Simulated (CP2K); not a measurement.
# PBE/TZV2P-MOLOPT-PBE-GTH (core potential) run of CClF3 (SMILES FC(F)(F)Cl)

Aim: the energy change on altering one bond length of CClF3 at PBE/TZV2P-MOLOPT-PBE-GTH (core potential), from 2 runs. 

The calculation is run with CP2K 2026.2.

1 further run of the same task is left out (set aside as unsound or not needed).

**Experimental background.**

From NIST CCCBDB, for the gas: dipole moment 0.5 D.

The runs below are set against these values where they give the same quantity.

## (1) The molecule

CClF3 has 5 atoms, charge 0, and is taken as a singlet. As SMILES, `FC(F)(F)Cl`. The shape is that of a PBE0-D4/def2-TZVP optimisation.

Bond lengths: F1–C2 1.322 Å, C2–F3 1.322 Å, C2–F4 1.322 Å, C2–Cl5 1.756 Å. Angles: F1–C2–F3 108.7°, F1–C2–F4 108.7°, F1–C2–Cl5 110.2°, F3–C2–F4 108.7°, F3–C2–Cl5 110.2°, F4–C2–Cl5 110.2°.

## (2) A single-point energy at PBE/TZV2P-MOLOPT-PBE-GTH (core potential)

Contents of run.inp:

```
&FORCE_EVAL
  METHOD QUICKSTEP
  &DFT
    BASIS_SET_FILE_NAME BASIS_MOLOPT_UZH
    POTENTIAL_FILE_NAME POTENTIAL_UZH
    &QS
      METHOD GPW
      EPS_DEFAULT 1.0E-10
    &END QS
    &MGRID
      CUTOFF 400
      REL_CUTOFF 50
      NGRIDS 4
    &END MGRID
    &POISSON
      PERIODIC NONE
      POISSON_SOLVER MULTIPOLE
    &END POISSON
    &SCF
      SCF_GUESS ATOMIC
      EPS_SCF 1.0E-06
      MAX_SCF 50
      &OT
        MINIMIZER DIIS
        PRECONDITIONER FULL_ALL
      &END OT
      &OUTER_SCF
        EPS_SCF 1.0E-06
        MAX_SCF 5
      &END OUTER_SCF
    &END SCF
    &XC
      &XC_FUNCTIONAL PBE
      &END XC_FUNCTIONAL
    &END XC
    &PRINT
      &MOMENTS
        PERIODIC F
        REFERENCE COM
        MAX_MOMENT 1
      &END MOMENTS
      &MO_CUBES
        NLUMO 5
        NHOMO -1
        WRITE_CUBE F
      &END MO_CUBES
      &HIRSHFELD OFF
      &END HIRSHFELD
    &END PRINT
  &END DFT
  &SUBSYS
    &CELL
      ABC 9.1 9.5 9.1
      PERIODIC NONE
    &END CELL
    &COORD
      F      0.213700     0.019100     1.326100
      C     -0.002200    -0.082500     0.026100
      F     -1.249600    -0.474600    -0.167100
      F      0.811700    -0.999000    -0.468500
      Cl     0.276300     1.463300    -0.758000
    &END COORD
    &TOPOLOGY
      &CENTER_COORDINATES
      &END CENTER_COORDINATES
    &END TOPOLOGY
    &KIND F
      BASIS_SET TZV2P-MOLOPT-PBE-GTH-q7
      POTENTIAL GTH-PBE-q7
    &END KIND
    &KIND C
      BASIS_SET TZV2P-MOLOPT-PBE-GTH-q4
      POTENTIAL GTH-PBE-q4
    &END KIND
    &KIND Cl
      BASIS_SET TZV2P-MOLOPT-PBE-GTH-q7
      POTENTIAL GTH-PBE-q7
    &END KIND
  &END SUBSYS
&END FORCE_EVAL
&GLOBAL
  PROJECT run
  RUN_TYPE ENERGY
  PRINT_LEVEL MEDIUM
&END GLOBAL
```

The run is started by

```bash
$ OMP_NUM_THREADS=1 cp2k.psmp run.inp > run.out
```

What it wrote (excerpt; [...] marks lines left out):

```text
CP2K| version string:                                       CP2K version 2026.2
[...]
 GLOBAL| Method name                                                        CP2K
[...]
 GLOBAL| Run type                                                         ENERGY
[...]
 DFT| Spin restricted Kohn-Sham (RKS) calculation                            RKS
 DFT| Multiplicity                                                             1
[...]
 DFT| Charge                                                                   0
[...]
 FUNCTIONAL| PBE:
 QS| Method:                                                                 GPW
[...]
 QS| Density cutoff [a.u.]:                                                200.0
[...]
 QS| Relative density cutoff [a.u.]:                                        25.0
[...]
                             - Atoms:                                          5
[...]
                             - Spherical basis functions:                    145
[...]
 Number of electrons:                                                         32
[...]
     1 OT DIIS     0.15E+00    1.0     0.10787553       -91.1556567979 -9.12E+01
[...]
    25 OT DIIS     0.15E+00    1.1     0.00000075       -93.3996525363 -9.20E-11
  *** SCF run converged in    25 steps ***
[...]
  Overlap energy of the core charge distribution:               0.00000001946447
  Self energy of the core charge distribution:               -240.09323080223854
  Core Hamiltonian energy:                                     66.31515161175911
  Hartree energy:                                              99.01637022379151
  Exchange-correlation energy:                                -18.63794358906117
  Total energy:                                               -93.39965253628461
[...]
                     Mulliken Population Analysis
 #  Atom  Element  Kind  Atomic population                           Net charge
       1     F        1          7.228436                             -0.228436
       2     C        2          3.162082                              0.837918
       3     F        1          7.228804                             -0.228804
       4     F        1          7.229074                             -0.229074
       5     Cl       3          7.151603                             -0.151603
 # Total charge                             32.000000                 -0.000000
[...]
  Dipole moment [Debye]
    X=  0.4294218E-01 Y=  0.2424737E+00 Z= -0.1186347E+00  Total=      0.2733344
[...]
 WARNING : did not converge in ot_eigensolver
 number of iterations          299  exceeded maximum
 current gradient / target gradient   4.5081621782208084E-004  /    1.0000000000000001E-005
[...]
 HOMO - LUMO gap [eV] :    7.273309
 ENERGY| Total FORCE_EVAL ( QS ) energy [hartree]            -93.399652536284606
[...]
```

It took 29 s on 1 thread of Arm Neoverse V1, shared host; peak memory 0.72 GiB.

## (3) The distorted shape, same level

Contents of molecule.xyz:

```xyz
5

F     -0.009092    -1.217498     1.953359
C     -0.224992    -1.319098     0.653359
F     -1.472392    -1.711198     0.460159
F      0.588908    -2.235598     0.158759
Cl     0.276300     1.463300    -0.758000
```

Contents of molecule.inp:

```
&GLOBAL
   PROJECT molecule
   RUN_TYPE ENERGY
   PRINT_LEVEL MEDIUM
&END GLOBAL

&FORCE_EVAL
   METHOD QUICKSTEP
   &DFT
      BASIS_SET_FILE_NAME BASIS_MOLOPT_UZH
      POTENTIAL_FILE_NAME POTENTIAL_UZH
      CHARGE 0
      MULTIPLICITY 1
      &QS
         METHOD GPW
         EPS_DEFAULT 1.0E-10
      &END QS
      &MGRID
         CUTOFF 400
         REL_CUTOFF 50
         NGRIDS 4
      &END MGRID
      &POISSON
         PERIODIC NONE
         POISSON_SOLVER MULTIPOLE
      &END POISSON
      &SCF
         SCF_GUESS ATOMIC
         EPS_SCF 1.0E-06
         MAX_SCF 100
         ADDED_MOS 10
         &DIAGONALIZATION
            ALGORITHM STANDARD
         &END DIAGONALIZATION
         &MIXING
            METHOD PULAY_MIXING
            ALPHA 0.2
            NBUFFER 4
         &END MIXING
      &END SCF
      &XC
         &XC_FUNCTIONAL PBE
         &END XC_FUNCTIONAL
      &END XC
      &PRINT
         &MOMENTS
            PERIODIC F
            REFERENCE COM
            MAX_MOMENT 1
         &END MOMENTS
         &MO ON
            ENERGIES T
            OCCUPATION_NUMBERS T
            NDIGITS 6
            &EACH
               QS_SCF 0
            &END EACH
            ADD_LAST NUMERIC
         &END MO
         &HIRSHFELD OFF
         &END HIRSHFELD
      &END PRINT
   &END DFT
   &SUBSYS
      &CELL
         ABC [angstrom] 9.1 10.7 9.7
         PERIODIC NONE
      &END CELL
      &TOPOLOGY
         COORD_FILE_NAME molecule.xyz
         COORD_FILE_FORMAT XYZ
         &CENTER_COORDINATES
         &END CENTER_COORDINATES
      &END TOPOLOGY
      &KIND F
         BASIS_SET TZV2P-MOLOPT-PBE-GTH-q7
         POTENTIAL GTH-PBE-q7
      &END KIND
      &KIND C
         BASIS_SET TZV2P-MOLOPT-PBE-GTH-q4
         POTENTIAL GTH-PBE-q4
      &END KIND
      &KIND Cl
         BASIS_SET TZV2P-MOLOPT-PBE-GTH-q7
         POTENTIAL GTH-PBE-q7
      &END KIND
   &END SUBSYS
&END FORCE_EVAL
```

The run is started by

```bash
$ OMP_NUM_THREADS=1 cp2k.psmp molecule.inp > molecule.out
```

What it wrote (excerpt; [...] marks lines left out):

```text
CP2K| version string:                                       CP2K version 2026.2
[...]
 GLOBAL| Method name                                                        CP2K
[...]
 GLOBAL| Run type                                                         ENERGY
[...]
 DFT| Spin restricted Kohn-Sham (RKS) calculation                            RKS
 DFT| Multiplicity                                                             1
[...]
 DFT| Charge                                                                   0
[...]
 FUNCTIONAL| PBE:
 QS| Method:                                                                 GPW
[...]
 QS| Density cutoff [a.u.]:                                                200.0
[...]
 QS| Relative density cutoff [a.u.]:                                        25.0
[...]
                             - Atoms:                                          5
[...]
                             - Spherical basis functions:                    145
[...]
 Number of electrons:                                                         32
[...]
     1 NoMix/Diag. 0.20E+00    1.2     0.90227046       -93.4232904467 -9.34E+01
[...]
    31 Pulay/Diag. 0.20E+00    1.4     0.00000056       -93.2781271630 -2.04E-06
  *** SCF run converged in    31 steps ***
[...]
  Overlap energy of the core charge distribution:               0.00000001572049
  Self energy of the core charge distribution:               -240.09323080223854
  Core Hamiltonian energy:                                     65.79950930732377
  Hartree energy:                                              99.43706646515042
  Exchange-correlation energy:                                -18.42147214892267
  Total energy:                                               -93.27812716296651
[...]
                     Mulliken Population Analysis
 #  Atom  Element  Kind  Atomic population                           Net charge
       1     F        1          7.179369                             -0.179369
       2     C        2          3.220003                              0.779997
       3     F        1          7.179445                             -0.179445
       4     F        1          7.179999                             -0.179999
       5     Cl       3          7.241185                             -0.241185
 # Total charge                             32.000000                  0.000000
[...]
 ENERGY| Total FORCE_EVAL ( QS ) energy [hartree]            -93.278127162966513
[...]
```

It took 42 s on 1 thread of Arm Neoverse V1, shared host; peak memory 1.1 GiB.

## (4) Results

Level: PBE/TZV2P-MOLOPT-PBE-GTH (core potential).

| quantity | value |
| --- | --- |
| first shape: total energy | -93.39965 Eh |
| first shape: dipole moment | 0.27 D |
| first shape: HOMO energy | -8.46 eV |
| first shape: LUMO energy | -1.19 eV |
| first shape: HOMO–LUMO gap | 7.27 eV |
| distorted shape: total energy | -93.27813 Eh |
| distorted shape: dipole moment | 3.51 D |
| distorted shape: HOMO energy | -7.00 eV |
| distorted shape: LUMO energy | -6.71 eV |
| distorted shape: HOMO–LUMO gap | 0.30 eV |
| energy change with the C2–Cl5 bond stretched from 1.756 to 3.160 Å | 3.307 eV |

In words: One bond (distorted shape) is far stretched, which a spin-restricted single reference describes badly; a broken-symmetry solution may lie lower. With the C2–Cl5 bond stretched from 1.756 to 3.160 Å the energy rises by 3.31 eV (76 kcal/mol). The first shape isn't relaxed at this level, so the change isn't measured from a minimum. A restricted reference can't describe the breaking bond well at this length. Experiment gives 0.50 D for the dipole moment (NIST CCCBDB), so the computed value is 0.23 D (45 %) too low.
